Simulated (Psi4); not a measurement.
# C4H6 (Bicyclo[1.1.0]butane) at HF/cc-pVDZ

Aim: the vertical ionisation energy of C4H6 (Bicyclo[1.1.0]butane) at HF/cc-pVDZ, from 2 runs. Input form: a Python script.

The results are computed with Psi4 1.11.

1 further run of the same task is left out (set aside as unsound or not needed).

**What was measured.**

NIST CCCBDB quotes, for the gas: dipole moment 0.68 D.

How close the calculation comes is told below.

## (1) Starting point

The species is C4H6 (10 atoms), meant as a singlet with charge 0. SMILES: `C1C2CC12`. Geometry: relaxed at PBE0-D4/def2-TZVP.

Bond lengths: C1–C2 1.489 Å, C2–C3 1.489 Å, C1–C4 1.489 Å, C2–C4 1.478 Å, C3–C4 1.489 Å, C1–H5 1.086 Å, C1–H6 1.091 Å, C2–H7 1.078 Å, C3–H8 1.091 Å, C3–H9 1.086 Å, C4–H10 1.078 Å. Some angles: C1–C2–C3 98.3°, C1–C2–C4 60.3°, C3–C2–C4 60.3°, C2–C1–C4 59.5°, C2–C3–C4 59.5°, C1–C4–C2 60.3°, C1–C4–C3 98.3°, C2–C4–C3 60.3°, C1–C2–H7 130.1°, C3–C2–H7 130.1°.

## (2) Energy and gradient at HF/cc-pVDZ

Contents of job.py:

```python
import psi4

psi4.set_memory(2200000000)
psi4.set_num_threads(1)
psi4.set_output_file('psi4.out', False)

m = psi4.geometry("""
0 1
C     -0.500360     0.926240    -0.506260
C     -0.480080    -0.553570    -0.339790
C      0.234320    -0.614330     0.965540
C      0.762290     0.222750    -0.147350
H     -0.581140     1.306650    -1.520300
H     -0.999060     1.537560     0.247130
H     -0.700790    -1.335320    -1.047900
H     -0.206710    -0.123920     1.834450
H      0.771970    -1.530770     1.190450
H      1.699560     0.164700    -0.675970
symmetry c1
no_reorient
no_com
""")

psi4.set_options({
    'basis': 'cc-pVDZ',
    'reference': 'rhf',
    'puream': True,
    'e_convergence': 1e-09,
    'd_convergence': 1e-08,
    'scf_type': 'pk',
})

e, wfn = psi4.gradient("hf", return_wfn=True)
print('gradient / Eh bohr^-1')
print(e.np.round(6))
print(f'energy = {wfn.energy():.10f} Eh')
```

Run with:

```bash
python job.py
```

psi4.out:

```text
[...]
  Running in c1 symmetry.
[...]
  Nuclear repulsion =  116.967317409874767
[...]
  Multiplicity = 1
[...]
  Nalpha       = 15
  Nbeta        = 15
[...]
    Number of basis functions: 86
[...]
   @RHF iter   1:  -154.79890427377916    8.66890e-02   4.17154e-03 DIIS/ADIIS
[...]
   @RHF iter  10:  -154.88355864293504   -1.04876e-11   5.41180e-09 DIIS
[...]
    Orbital Energies [Eh]
    ---------------------
    Doubly Occupied:
       1A    -11.243606     2A    -11.243542     3A    -11.238169
       4A    -11.237483     5A     -1.223004     6A     -0.930125
       7A     -0.785472     8A     -0.784467     9A     -0.693571
      10A     -0.588119    11A     -0.581169    12A     -0.512180
      13A     -0.458364    14A     -0.433775    15A     -0.355128
[...]
  @RHF Final Energy:  -154.88355864293504
   => Energetics <=
    Nuclear Repulsion Energy =            116.9673174098747666
    One-Electron Energy =                -439.0854002588588401
    Two-Electron Energy =                 167.2345242060490023
    Total Energy =                       -154.8835586429350428
[...]
 Multipole Moments:
 ------------------------------------------------------------------------------------
     Multipole            Electronic (a.u.)      Nuclear  (a.u.)        Total (a.u.)
 ------------------------------------------------------------------------------------
 L = 1.  Multiply by 2.5417464519 to convert [e a0] to [Debye]
 Dipole X            :         -0.0264112            0.1527844            0.1263732
 Dipole Y            :          0.0304842           -0.1786925           -0.1482083
 Dipole Z            :          0.0450240           -0.2632388           -0.2182148
 Magnitude           :                                                    0.2924954
[...]
  -Total Gradient:
     Atom            X                  Y                   Z
    ------   -----------------  -----------------  -----------------
       1        0.001685135929    -0.002434556174    -0.001005299534
       2       -0.000809611088     0.001774863207     0.002267713130
       3        0.000670850799    -0.000302978661    -0.003045275861
       4       -0.001736483944     0.001186568410     0.002112355021
       5        0.000097266426    -0.000009567211    -0.000669762237
       6       -0.000112001663    -0.000228074853     0.001652775390
       7        0.000489211116    -0.000348779602    -0.000610050402
       8       -0.000893103105     0.001411339667     0.000088195939
       9        0.000356192738    -0.000555812791    -0.000148596448
      10        0.000252542791    -0.000493001994    -0.000642054999
[...]
```

The script printed:

```text
gradient / Eh bohr^-1
[[ 1.685e-03 -2.435e-03 -1.005e-03]
 [-8.100e-04  1.775e-03  2.268e-03]
 [ 6.710e-04 -3.030e-04 -3.045e-03]
 [-1.736e-03  1.187e-03  2.112e-03]
 [ 9.700e-05 -1.000e-05 -6.700e-04]
 [-1.120e-04 -2.280e-04  1.653e-03]
 [ 4.890e-04 -3.490e-04 -6.100e-04]
 [-8.930e-04  1.411e-03  8.800e-05]
 [ 3.560e-04 -5.560e-04 -1.490e-04]
 [ 2.530e-04 -4.930e-04 -6.420e-04]]
energy = -154.8835586429 Eh
```

It took 5.4 s on 1 thread of Intel Xeon 6975P-C (Granite Rapids), shared host; peak memory 0.3 GiB.

## (3) The doublet cation at the same level

Contents of c4h6.xyz:

```xyz
10
C4H6
C     -0.500360     0.926240    -0.506260
C     -0.480080    -0.553570    -0.339790
C      0.234320    -0.614330     0.965540
C      0.762290     0.222750    -0.147350
H     -0.581140     1.306650    -1.520300
H     -0.999060     1.537560     0.247130
H     -0.700790    -1.335320    -1.047900
H     -0.206710    -0.123920     1.834450
H      0.771970    -1.530770     1.190450
H      1.699560     0.164700    -0.675970
```

Contents of run.py:

```python
import psi4

psi4.set_memory(2200000000)
psi4.set_num_threads(1)
psi4.core.set_output_file('run.log', False)

with open('c4h6.xyz') as f:
    atoms = ''.join(f.readlines()[2:])
mol = psi4.geometry('1 2\n' + atoms + 'symmetry c1\nno_reorient\nno_com')

psi4.set_options({
    'reference': 'uhf',
    'puream': True,
    'e_convergence': 1e-09,
    'd_convergence': 1e-08,
    'scf_type': 'pk',
    'maxiter': 100,
})

e, wfn = psi4.gradient("hf/cc-pVDZ", return_wfn=True)
psi4.oeprop(wfn, "WIBERG_LOWDIN_INDICES", "DIPOLE", "MAYER_INDICES")
print('gradient / Eh bohr^-1')
print(e.np.round(6))
print(f'energy = {wfn.energy():.10f} Eh')
for k, v in sorted(psi4.core.scalar_variables().items()):
    print(f'{k:45s} {v:18.10f}')
```

Run with:

```bash
python run.py
```

run.log, cut to the lines that bear on the results:

```text
[...]
  Running in c1 symmetry.
[...]
  Nuclear repulsion =  116.967317409874767
[...]
  Multiplicity = 2
[...]
  Nalpha       = 15
  Nbeta        = 14
[...]
    Number of basis functions: 86
[...]
   @UHF iter   1:  -154.50648633666228    3.79107e-01   3.20356e-03 ADIIS/DIIS
[...]
   @UHF iter  14:  -154.58307673457682   -4.32010e-12   6.29913e-09 DIIS
[...]
   @S^2 Observed:                7.894614624E-01
[...]
  @UHF Final Energy:  -154.58307673457682
   => Energetics <=
    Nuclear Repulsion Energy =            116.9673174098747666
    One-Electron Energy =                -431.0133777901403960
    Two-Electron Energy =                 159.4629836456888370
    Total Energy =                       -154.5830767345768209
  UHF NO Occupations:
  HONO-2 :   13  A 1.9982775
  HONO-1 :   14  A 1.9865291
[...]
  -Total Gradient:
     Atom            X                  Y                   Z
    ------   -----------------  -----------------  -----------------
       1       -0.013958781413     0.013979931062     0.033918253525
       2        0.103103081494     0.031956129416    -0.018011546052
       3       -0.019201489248     0.024980593407     0.023406579664
       4       -0.067005030990    -0.074323894513    -0.044345805370
       5        0.000485889645    -0.000227593103    -0.002302345206
       6       -0.003589122342     0.007297461278    -0.006301246972
       7       -0.003573741808     0.001550658712     0.003406195397
       8        0.003108875800    -0.006747064279     0.007117725756
       9        0.001260109109    -0.001854569645    -0.000748873383
      10       -0.000629790248     0.003388347665     0.003861062642
[...]
 Multipole Moments:
 ------------------------------------------------------------------------------------
     Multipole            Electronic (a.u.)      Nuclear  (a.u.)        Total (a.u.)
 ------------------------------------------------------------------------------------
 L = 1.  Multiply by 2.5417464519 to convert [e a0] to [Debye]
 Dipole X            :         -0.0296518            0.1527844            0.1231325
 Dipole Y            :          0.0343505           -0.1786925           -0.1443420
 Dipole Z            :          0.0506937           -0.2632388           -0.2125451
 Magnitude           :                                                    0.2849064
[...]
```

Standard output:

```text
gradient / Eh bohr^-1
[[-0.013959  0.01398   0.033918]
 [ 0.103103  0.031956 -0.018012]
 [-0.019201  0.024981  0.023407]
 [-0.067005 -0.074324 -0.044346]
 [ 0.000486 -0.000228 -0.002302]
 [-0.003589  0.007297 -0.006301]
 [-0.003574  0.001551  0.003406]
 [ 0.003109 -0.006747  0.007118]
 [ 0.00126  -0.001855 -0.000749]
 [-0.00063   0.003388  0.003861]]
energy = -154.5830767346 Eh
CURRENT ENERGY                                   -154.5830767346
CURRENT REFERENCE ENERGY                         -154.5830767346
DD SOLVATION ENERGY                                 0.0000000000
HF KINETIC ENERGY                                 154.6417778685
HF POTENTIAL ENERGY                              -309.2248546031
HF TOTAL ENERGY                                  -154.5830767346
HF VIRIAL RATIO                                     1.9996204057
NUCLEAR REPULSION ENERGY                          116.9673174099
ONE-ELECTRON ENERGY                              -431.0133777901
PCM POLARIZATION ENERGY                             0.0000000000
PE ENERGY                                           0.0000000000
SCF ITERATION ENERGY                             -154.5830767346
SCF ITERATIONS                                     14.0000000000
SCF TOTAL ENERGY                                 -154.5830767346
TWO-ELECTRON ENERGY                               159.4629836457
```

Run time: 6 s. Hardware: 1 thread of Intel Xeon 6975P-C (Granite Rapids), shared host; peak memory 0.3 GiB.

## (4) What came out

Level: HF/cc-pVDZ.

| quantity | value |
| --- | --- |
| singlet C4H6: total energy | -154.88356 Eh |
| singlet C4H6: dipole moment | 0.74 D |
| singlet C4H6: HOMO energy | -9.66 eV |
| singlet C4H6: LUMO energy | 5.26 eV |
| singlet C4H6: HOMO–LUMO gap | 14.92 eV |
| singlet C4H6: largest force on an atom | 0.161 eV/Å |
| doublet cation: total energy | -154.58308 Eh |
| doublet cation: HOMO energy (highest over α and β) | -18.54 eV |
| doublet cation: LUMO energy (lowest over α and β) | -6.74 eV |
| doublet cation: ⟨S²⟩ | 0.789 |
| doublet cation: largest force on an atom | 5.628 eV/Å |
| vertical ionisation energy (to the doublet cation) | 8.177 eV |

Removing an electron at fixed nuclei costs 8.18 eV (189 kcal/mol). −ε(HOMO) before ionisation, 9.66 eV, is 1.49 eV above this ionisation energy. At HF/cc-pVDZ: Experiment gives 0.68 D for the dipole moment (NIST CCCBDB), so the computed value is 0.06 D (9 %) too high.
